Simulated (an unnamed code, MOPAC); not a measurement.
## Rock-salt SrO, band gap

Reference value: 5.63 eV (measured, zero-point renormalisation of 326 meV (computed, non-adiabatic AHC, without the lattice-expansion part) added back here to the 80 K gap 5.3 eV; inputs from Miglio et al. (2020), arXiv:2011.12765).

```csv
level (code),value (eV),cell (Å³/atom),error (eV)
PM6 semi-empirical Hartree-Fock (MOPAC),2.86,22.30,-2.77
LDA (unnamed code),3.16,17.17,-2.47
PBE (unnamed code),3.32,17.17,-2.31
r²SCAN-D4 (unnamed code),3.80,17.06,-1.83
PBE0+SOC (unnamed code),5.50,17.17,-0.13
Hartree–Fock (unnamed code),12.86,17.17,+7.23
G0W0@r²SCAN (unnamed code),5.55,17.17,-0.08
```

Leaving aside PM6 semi-empirical Hartree-Fock (MOPAC) (doubt noted below): Once the reference is moved by up to 0.10 eV (a margin picked here for doubts on the reference and the settings) and values within 0.03 eV count as equal, the nearest can be G0W0@r²SCAN (-0.08 eV) or PBE0+SOC (-0.13 eV). Farthest off among them: Hartree–Fock (+7.23 eV). Within 0.3 eV: PBE0+SOC, G0W0@r²SCAN.

Density-functional gaps are differences of (generalised) Kohn–Sham levels of a static lattice; semilocal ones lie below quasiparticle gaps as a rule. Measured gaps hold zero-point and thermal shifts unless a correction is named. Spin–orbit coupling is included only where a level's name says +SOC; with heavier elements it mostly lowers gaps and can invert bands.  PM6 semi-empirical Hartree-Fock (MOPAC): the gap is read on the k mesh or supercell of the run alone and can be too large. PM6 semi-empirical Hartree-Fock (MOPAC): the cell moved over 20 % in volume from its start. PM6 semi-empirical Hartree-Fock (MOPAC): the method was fitted mainly to molecules. PM6 semi-empirical Hartree-Fock (MOPAC): gaps of these semi-empirical methods are Hartree–Fock-like level differences, and their formation enthalpies are fitted 298 K values. Values are at the measured cell; PM6 semi-empirical Hartree-Fock (MOPAC) at the level's own relaxed cell; r²SCAN-D4 at the level's own equilibrium cell. Cutoffs and k meshes differ between the levels. The unnamed code's density-functional and Hartree–Fock values are scalar-relativistic unless marked +SOC, with PAW data made under PBE.

Differences are worked out from the printed values.

The unnamed code is a first-principles code.
